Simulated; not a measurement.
**CH3+ (triplet): correlated methods under varied settings at distance C1–H2 = 0.927 Å**

Aim: run CH3+ (triplet) at one geometry under a spread of methods and options, and see what each costs and gives.

Computed with an electronic-structure code, Gaussian basis. Level: the settings change from run to run.

23 further runs of the same task are left out: 1 for a mislabelled method, 15 that didn't finish, 7 set aside as unsound or not needed.

### 1 The geometry

The geometry derives from a PBE0/def2-TZVP stationary point (not a proven minimum). One bond is set to the value named and the two fragments are kept rigid.

4 atoms, charge 1, spin multiplicity 3.

Atoms are counted from 1 here; the program's logs count them from 0.

Bond lengths: C1–H2 0.927 Å, C1–H3 1.083 Å, C1–H4 1.170 Å. Angles: H2–C1–H3 144.3°, H2–C1–H4 71.5°, H3–C1–H4 144.3°.

### 2 CASCI(6,7)/def2-mTZVP

Input file in.yaml:

```yaml
crystal:
  periodic: [false, false, false]
  atoms:
    - {symbol: C, position_ang: [0.000000, 0.009527, 0.041541]}
    - {symbol: H, position_ang: [0.000000, 0.550882, -0.710964]}
    - {symbol: H, position_ang: [0.000000, 0.009527, 1.124453]}
    - {symbol: H, position_ang: [0.000000, -0.673932, -0.908494]}
basis:
  gaussian: {orbitals: def2-mTZVP}
total_charge: 1
magnetization: {spin_polarized: false, initial_magnetization: 2}
correlation: {active_space: {window: {electrons: 6, orbitals: 7}, fixed_orbitals: true}}
```

Run with:

```
dft run in.yaml --threads 1 --pin off --events-out ev --progress --plain --max-ram 2393MiB
```

The log of the run:

```text
Functional definition: HF
  name "HF"
  cite "Fock, Z. Phys. 61, 126 (1930) doi:10.1007/BF01340294"
  parent pbe
  exchange = exact_x
  correlation = 0
284 factors; integrals over basis functions are off by at most 1.3e-3 eV
mean field evaluation 1: about -1061.8923 eV, gradient 1.9e1 eV
mean field evaluation 2: about -1061.8975 eV, gradient 1.9e1 eV
mean field evaluation 4: about -1062.8638 eV, gradient 1.0e0 eV
mean field evaluation 8: about -1062.8685 eV, gradient 9.9e-4 eV
mean field -1062.86850697 eV, -39.0596971930 hartree, gradient 3.0e-6 eV, S^2 2.000000; 0 other end points of the search recorded, 0 dependent functions left out
reference -1062.86850697 eV, -39.0596971930 hartree; 5, 3 occupied and 23, 25 virtual orbitals, 284 factors
state -1063.11181336 eV, -39.0686385379 hartree
Total energy: -1063.11181336 eV, -39.0686385379 hartree
```

Run time: 0.15 s. Hardware: 1 thread of Arm Neoverse V1, shared host.

From the report: 600 determinants; active occupations 2.00, 1.99, 1.00, 1.00, 0.01, 0.00, 0.00.

### 3 NEVPT4(SD)(4,3)/STO-3G

Edit in.yaml of step 2 so:

```diff
@@ -8,5 +8,6 @@
 basis:
-  gaussian: {orbitals: def2-mTZVP}
+  gaussian: {orbitals: STO-3G, point_charges: [{charge: -0.50, position_ang: [3.049, 0.644, 0.291]}]}
 total_charge: 1
 magnetization: {spin_polarized: false, initial_magnetization: 2}
-correlation: {active_space: {window: {electrons: 6, orbitals: 7}, fixed_orbitals: true}}
+correlation: {method: fic_nevpt4_sd, electrons: outside_noble_gas, active_space: {window: {electrons: 4, orbitals: 3}}}
+scf: {lower_state_search: light}
```

Launched as before.

The log of the run:

```text
Functional definition: HF
  name "HF"
  cite "Fock, Z. Phys. 61, 126 (1930) doi:10.1007/BF01340294"
  parent pbe
  exchange = exact_x
  correlation = 0
98 factors; integrals over basis functions are off by at most 3.4e-5 eV
mean field evaluation 1: about -1051.3628 eV, gradient 6.4e0 eV
mean field evaluation 2: about -1051.3683 eV, gradient 6.4e0 eV
mean field evaluation 4: about -1051.5379 eV, gradient 2.3e-1 eV
mean field evaluation 8: about -1051.5383 eV, gradient 6.5e-7 eV
mean field -1051.53825265 eV, -38.6433180267 hartree, gradient 5.8e-6 eV, S^2 2.000000; 0 other end points of the search recorded, 0 dependent functions left out
reference -1051.53825265 eV, -38.6433180267 hartree; 5, 3 occupied and 3, 5 virtual orbitals, 98 factors
state -1051.53825265 eV, -38.6433180267 hartree
state -1051.53825265 eV, -38.6433180267 hartree; corrected -1052.79674838 eV, -38.6895668918 hartree
WARN: 1 active orbitals are nearly empty or full. The corrections depend on them more than the energy does, and are more stable in an active space without them
Total energy: -1052.79674838 eV, -38.6895668918 hartree
```

It took 0.15 s on 1 thread of Arm Neoverse V1, shared host.

From the report: 9 determinants; active occupations 2.00, 1.00, 1.00. The report marks this result as in doubt.

### 4 NEVPT2(4,4)/cc-pVDZ

Input file in.yaml:

```yaml
crystal:
  periodic: [false, false, false]
  atoms:
    - {symbol: C, position_ang: [0.000000, 0.009527, 0.041541]}
    - {symbol: H, position_ang: [0.000000, 0.550882, -0.710964]}
    - {symbol: H, position_ang: [0.000000, 0.009527, 1.124453]}
    - {symbol: H, position_ang: [0.000000, -0.673932, -0.908494]}
basis:
  gaussian: {orbitals: cc-pVDZ, point_charges: [{charge: -1.00, position_ang: [3.376, 0.100, -0.859]}]}
total_charge: 1
magnetization: {spin_polarized: false, initial_magnetization: 2}
correlation: {method: sc_nevpt2, electrons: all, active_space: {window: {electrons: 4, orbitals: 4}}}
scf: {lower_state_search: off}
output: {forces: true}
```

Launched as before.

The log of the run, cut to the lines that bear on the results:

```text
Functional definition: HF
  name "HF"
  cite "Fock, Z. Phys. 61, 126 (1930) doi:10.1007/BF01340294"
  parent pbe
[...]
260 factors; integrals over basis functions are off by at most 1.3e-3 eV
[...]
mean field -1066.84867584 eV, -39.2059657013 hartree, gradient 1.6e-6 eV, S^2 2.000000; 0 other end points of the search recorded, 0 dependent functions left out
reference -1066.84867584 eV, -39.2059657013 hartree; 5, 3 occupied and 24, 26 virtual orbitals, 260 factors
state -1067.37451083 eV, -39.2252897805 hartree
state -1067.37451083 eV, -39.2252897805 hartree; corrected -1069.74140463 eV, -39.3122715235 hartree
[...]
Total energy: -1069.74140463 eV, -39.3122715235 hartree
Atom 0 at     0.000000     0.009527     0.041541 Å, force     0.096893    -5.940957     9.794188 eV/Å
Atom 1 at     0.000000     0.550882    -0.710964 Å, force     0.362435     6.841866    -9.843936 eV/Å
Atom 2 at     0.000000     0.009527     1.124453 Å, force     0.166993    -0.352487     0.362341 eV/Å
Atom 3 at     0.000000    -0.673932    -0.908494 Å, force     0.465944    -0.482940    -0.445612 eV/Å
Dipole moment:     0.061153    -0.098284    -0.280281 e Å
Checks for a lower state left out: stability, starts, cluster_reference, orbital_swaps, neighbouring_geometries, increment
```

Wall time 0.18 s (1 thread of Arm Neoverse V1, shared host).

From the report: 36 determinants; active occupations 1.98, 1.00, 1.00, 0.02.

### 5 CCSD on UHF/cc-pVDZ

Input file in.yaml:

```yaml
crystal:
  periodic: [false, false, false]
  atoms:
    - {symbol: C, position_ang: [0.000000, 0.009527, 0.041541]}
    - {symbol: H, position_ang: [0.000000, 0.550882, -0.710964]}
    - {symbol: H, position_ang: [0.000000, 0.009527, 1.124453]}
    - {symbol: H, position_ang: [0.000000, -0.673932, -0.908494]}
basis:
  gaussian: {orbitals: cc-pVDZ}
total_charge: 1
magnetization: {spin_polarized: true, initial_magnetization: 2}
hamiltonian: {pseudopotentials: {relativity: scalar}}
correlation: {method: ccsd, electrons: outside_noble_gas}
```

The command is unchanged.

The log of the run, cut to the lines that bear on the results:

```text
Functional definition: HF
  name "HF"
  cite "Fock, Z. Phys. 61, 126 (1930) doi:10.1007/BF01340294"
  parent pbe
[...]
260 factors; integrals over basis functions are off by at most 1.3e-3 eV
[...]
mean field -1063.40304038 eV, -39.0793409335 hartree, gradient 2.4e-6 eV, S^2 2.018971; 0 other end points of the search recorded, 0 dependent functions left out
1 core orbitals not correlated: weight in the atoms' cores, before any rotation towards them, 1.000 or more for the frozen orbitals, at most 0.000 for the correlated occupied ones
reference -1063.40304038 eV, -39.0793409335 hartree; 4, 2 occupied and 24, 26 virtual orbitals, 260 factors
second order -2.56728264 eV of doubles, -0.00000000 eV of singles
cycle   1  -2.99461843 eV  change   -4.3e-1 eV  update   3.9e-2
[...]
cycle  10  -3.14717660 eV  change    3.0e-7 eV  update   4.9e-6
Total energy: -1066.55021698 eV, -39.1949975401 hartree
Relativity: scalar
```

Run time: 0.3 s. Hardware: 1 thread of Arm Neoverse V1, shared host.

From the report: ⟨S²⟩ of the determinant 2.019 (pure triplet: 2.00); correlation -3.1472 eV; T1 0.010; largest double amplitude 0.04.

### 6 CCSDT on UHF/def2-mTZVP

Edit in.yaml of step 5 so:

```diff
@@ -8,6 +8,5 @@
 basis:
-  gaussian: {orbitals: cc-pVDZ}
+  gaussian: {orbitals: def2-mTZVP, point_charges: [{charge: 0.50, position_ang: [3.243, 0.239, -0.957]}]}
 total_charge: 1
 magnetization: {spin_polarized: true, initial_magnetization: 2}
-hamiltonian: {pseudopotentials: {relativity: scalar}}
-correlation: {method: ccsd, electrons: outside_noble_gas}
+correlation: {method: ccsdt, electrons: outside_noble_gas}
```

Launched as before.

The log of the run, cut to the lines that bear on the results:

```text
Functional definition: HF
  name "HF"
  cite "Fock, Z. Phys. 61, 126 (1930) doi:10.1007/BF01340294"
  parent pbe
[...]
476 factors; integrals over basis functions are off by at most 2.2e-7 eV
[...]
mean field -1061.01394153 eV, -38.9915431700 hartree, gradient 2.5e-6 eV, S^2 2.018751; 0 other end points of the search recorded, 0 dependent functions left out
1 core orbitals not correlated: weight in the atoms' cores, before any rotation towards them, 1.000 or more for the frozen orbitals, at most 0.000 for the correlated occupied ones
reference -1061.01394153 eV, -38.9915431700 hartree; 4, 2 occupied and 23, 25 virtual orbitals, 476 factors
second order -2.41647509 eV of doubles, -0.00000000 eV of singles
cycle   1  -2.78992891 eV  change   -3.7e-1 eV  update   4.1e-2
[...]
cycle  14  -2.99383000 eV  change   -1.2e-7 eV  update   3.0e-7
Total energy: -1064.00777152 eV, -39.1015643931 hartree
```

Wall time 1.4 s (1 thread of Arm Neoverse V1, shared host).

From the report: ⟨S²⟩ of the determinant 2.019 (pure triplet: 2.00); correlation -2.9938 eV; T1 0.011; largest double amplitude 0.03.

### 7 NEVPT4(SD)(8,7)/cc-pVDZ

Input file in.yaml:

```yaml
crystal:
  periodic: [false, false, false]
  atoms:
    - {symbol: C, position_ang: [0.000000, 0.009527, 0.041541]}
    - {symbol: H, position_ang: [0.000000, 0.550882, -0.710964]}
    - {symbol: H, position_ang: [0.000000, 0.009527, 1.124453]}
    - {symbol: H, position_ang: [0.000000, -0.673932, -0.908494]}
basis:
  gaussian: {orbitals: cc-pVDZ}
total_charge: 1
magnetization: {spin_polarized: false, initial_magnetization: 2}
correlation: {method: fic_nevpt4_sd, electrons: all, active_space: {window: {electrons: 8, orbitals: 7}, states: [{multiplicity: 3, weights: [1, 1, 0.5, 1]}], root: 3}}
scf: {lower_state_search: off}
```

Same command.

The log of the run, cut to the lines that bear on the results:

```text
Functional definition: HF
  name "HF"
  cite "Fock, Z. Phys. 61, 126 (1930) doi:10.1007/BF01340294"
  parent pbe
[...]
507 factors; integrals over basis functions are off by at most 2.0e-7 eV
[...]
mean field -1062.82140433 eV, -39.0579662031 hartree, gradient 1.6e-6 eV, S^2 2.000000; 0 other end points of the search recorded, 0 dependent functions left out
reference -1062.82140433 eV, -39.0579662031 hartree; 5, 3 occupied and 24, 26 virtual orbitals, 507 factors
state -1063.49050957 eV, -39.0825553669 hartree
state -1058.95794289 eV, -38.9159866139 hartree
state -1055.64927647 eV, -38.7943953655 hartree
state -1054.21175404 eV, -38.7415673907 hartree
state -1063.49050957 eV, -39.0825553669 hartree; corrected -1066.24802141 eV, -39.1838920579 hartree
state -1058.95794289 eV, -38.9159866139 hartree; corrected -1061.57928424 eV, -39.0123191314 hartree
state -1055.64927647 eV, -38.7943953655 hartree; corrected -1058.52908420 eV, -38.9002263474 hartree
state -1054.21175404 eV, -38.7415673907 hartree; corrected -1057.19910064 eV, -38.8513503534 hartree
Total energy: -1057.19910064 eV, -38.8513503534 hartree
Checks for a lower state left out: stability, starts, cluster_reference, orbital_swaps, neighbouring_geometries, increment
```

Wall time 1.8 s (1 thread of Arm Neoverse V1, shared host).


### 8 CASSCF(6,6)/6-31++G**

Input file in.yaml:

```yaml
crystal:
  periodic: [false, false, false]
  atoms:
    - {symbol: C, position_ang: [0.000000, 0.009527, 0.041541]}
    - {symbol: H, position_ang: [0.000000, 0.550882, -0.710964]}
    - {symbol: H, position_ang: [0.000000, 0.009527, 1.124453]}
    - {symbol: H, position_ang: [0.000000, -0.673932, -0.908494]}
basis:
  gaussian: {orbitals: "6-31++G**"}
total_charge: 1
magnetization: {spin_polarized: false, initial_magnetization: 2}
hamiltonian: {pseudopotentials: {relativity: none}}
correlation: {active_space: {window: {electrons: 6, orbitals: 6}}}
accuracy: high
scf: {lower_state_search: light}
output: {forces: true}
```

Launched as before.

The log of the run, cut to the lines that bear on the results:

```text
Functional definition: HF
  name "HF"
  cite "Fock, Z. Phys. 61, 126 (1930) doi:10.1007/BF01340294"
  parent pbe
[...]
722 factors; integrals over basis functions are off by at most 3.4e-9 eV
[...]
mean field -1062.87133282 eV, -39.0598010411 hartree, gradient 3.0e-8 eV, S^2 2.000000; 0 other end points of the search recorded, 0 dependent functions left out
reference -1062.87133282 eV, -39.0598010411 hartree; 5, 3 occupied and 32, 34 virtual orbitals, 722 factors
state -1063.81233966 eV, -39.0943824046 hartree
[...]
Total energy: -1063.81233966 eV, -39.0943824046 hartree
Atom 0 at     0.000000     0.009527     0.041541 Å, force     0.000000    -5.534174     9.327371 eV/Å
Atom 1 at     0.000000     0.550882    -0.710964 Å, force    -0.000000     6.341882    -9.112776 eV/Å
Atom 2 at     0.000000     0.009527     1.124453 Å, force    -0.000000    -0.305876     0.233814 eV/Å
Atom 3 at     0.000000    -0.673932    -0.908494 Å, force    -0.000000    -0.501831    -0.448409 eV/Å
Dipole moment:    -0.000000    -0.088568    -0.265030 e Å
```

It took 0.81 s on 1 thread of Arm Neoverse V1, shared host.

From the report: 400 determinants; active occupations 1.99, 1.98, 1.00, 1.00, 0.02, 0.01.

### 9 CCSD on UHF/def2-SVP

Input file in.yaml:

```yaml
crystal:
  periodic: [false, false, false]
  atoms:
    - {symbol: C, position_ang: [0.000000, 0.009527, 0.041541]}
    - {symbol: H, position_ang: [0.000000, 0.550882, -0.710964]}
    - {symbol: H, position_ang: [0.000000, 0.009527, 1.124453]}
    - {symbol: H, position_ang: [0.000000, -0.673932, -0.908494]}
basis:
  gaussian: {orbitals: def2-SVP, fitting: {mean_field: def2-universal-jkfit}}
total_charge: 1
magnetization: {spin_polarized: true, initial_magnetization: 2}
correlation: {method: ccsd, electrons: all}
scf: {omitted_lower_state_checks: [cluster_reference]}
```

The command is unchanged.

The log of the run, cut to the lines that bear on the results:

```text
Functional definition: HF
  name "HF"
  cite "Fock, Z. Phys. 61, 126 (1930) doi:10.1007/BF01340294"
  parent pbe
[...]
129 factors; integrals over basis functions are off by at most 2.9e-1 eV
[...]
mean field -1062.11006583 eV, -39.0318249953 hartree, gradient 1.5e-6 eV, S^2 2.018772; 0 other end points of the search recorded, 0 dependent functions left out
reference -1062.11006583 eV, -39.0318249953 hartree; 5, 3 occupied and 24, 26 virtual orbitals, 129 factors
second order -2.69147162 eV of doubles, -0.00000000 eV of singles
cycle   1  -3.10514472 eV  change   -4.1e-1 eV  update   3.7e-2
[...]
cycle  10  -3.24968706 eV  change    1.3e-6 eV  update   4.3e-6
Total energy: -1065.35975289 eV, -39.1512487919 hartree
Checks for a lower state left out: cluster_reference
```

Wall time 0.27 s (1 thread of Arm Neoverse V1, shared host).

From the report: ⟨S²⟩ of the determinant 2.019 (pure triplet: 2.00); correlation -3.2497 eV; T1 0.008; largest double amplitude 0.03.

### 10 CCSDT(Q)/cc-pVDZ

Input file in.yaml:

```yaml
crystal:
  periodic: [false, false, false]
  atoms:
    - {symbol: C, position_ang: [0.000000, 0.009527, 0.041541]}
    - {symbol: H, position_ang: [0.000000, 0.550882, -0.710964]}
    - {symbol: H, position_ang: [0.000000, 0.009527, 1.124453]}
    - {symbol: H, position_ang: [0.000000, -0.673932, -0.908494]}
basis:
  gaussian: {orbitals: cc-pVDZ}
total_charge: 1
magnetization: {spin_polarized: false, initial_magnetization: 2}
hamiltonian: {xc: {name: r2SCAN}}
correlation: {method: ccsdt_q, electrons: outside_noble_gas}
```

The command is unchanged.

The log of the run, cut to the lines that bear on the results:

```text
Functional definition: r2SCAN
  name "r2SCAN"
  cite "Furness, Kaplan, Ning, Perdew & Sun, J. Phys. Chem. Lett. 11, 8208 (2020) doi:10.1021/acs.jpclett.0c02405"
  cite "Furness, Kaplan, Ning, Perdew & Sun, J. Phys. Chem. Lett. 11, 9248 (2020) doi:10.1021/acs.jpclett.0c03077"
  parent r2scan
[...]
507 factors; integrals over basis functions are off by at most 2.0e-7 eV
[...]
mean field -1068.69842592 eV, -39.2739427627 hartree, gradient 4.3e-6 eV, S^2 2.000000; 0 other end points of the search recorded, 0 dependent functions left out
1 core orbitals not correlated: weight in the atoms' cores, before any rotation towards them, 1.000 or more for the frozen orbitals, at most 0.000 for the correlated occupied ones
reference -1062.76362262 eV, -39.0558427642 hartree; 4, 2 occupied and 24, 26 virtual orbitals, 507 factors
second order -2.67812252 eV of doubles, -0.14489235 eV of singles
cycle   1  -3.25477150 eV  change   -4.3e-1 eV  update   4.0e-2
[...]
cycle  14  -3.44770689 eV  change    2.0e-7 eV  update   2.5e-7
perturbative correction -0.00176316 eV, -0.0000647950 hartree
Total energy: -1066.21309267 eV, -39.1826084504 hartree
```

Run time: 5.5 s. Hardware: 1 thread of Arm Neoverse V1, shared host.

From the report: correlation -3.4495 eV; T1 0.020; largest double amplitude 0.04. The orbitals are Kohn-Sham ones, so correlation energy and T1 don't compare with those on Hartree-Fock orbitals.

### 11 The runs in one table

Where basis and cores are those of an earlier FCI/cc-pVDZ run (-1066.2264 eV), and the state is the same kind, the miss against it is given. † marks a result that the program doubts.

```
                                                 level         correlated  functions  energy (eV)  from FCI (meV)    time
                                 CASCI(6,7)/def2-mTZVP                            28   -1063.1118                  0.15 s
      NEVPT4(SD)(4,3)/STO-3G (beside a point charge) †  outside noble gas          8   -1052.7967                  0.15 s
           NEVPT2(4,4)/cc-pVDZ (beside a point charge)                all         29   -1069.7414                  0.18 s
                  CCSD on UHF/cc-pVDZ (relativity set)  outside noble gas         29   -1066.5502                   0.3 s
       CCSDT on UHF/def2-mTZVP (beside a point charge)  outside noble gas         28   -1064.0078                   1.4 s
NEVPT4(SD)(8,7)/cc-pVDZ (excited root 3 of an average)                all         29   -1057.1991                   1.8 s
                                 CASSCF(6,6)/6-31++G**                            37   -1063.8123                  0.81 s
                                  CCSD on UHF/def2-SVP                all         29   -1065.3598                  0.27 s
                 CCSDT(Q)/cc-pVDZ (on r2SCAN orbitals)  outside noble gas         29   -1066.2131            13.4   5.5 s
```

### 12 Outcome

| quantity | value |
| --- | --- |
| runs | 9 |
| quickest | CASCI(6,7)/def2-mTZVP, 0.15 s |
| slowest | CCSDT(Q)/cc-pVDZ (on r2SCAN orbitals), 5.5 s |

What this shows: Total energies in different bases, with other cores or another treatment of relativity can't be set against each other. CCSDT(Q)/cc-pVDZ (on r2SCAN orbitals) took 37 times as long as CASCI(6,7)/def2-mTZVP; the jobs differ in more than the method. Cores frozen from Kohn-Sham orbitals shift the total energy.
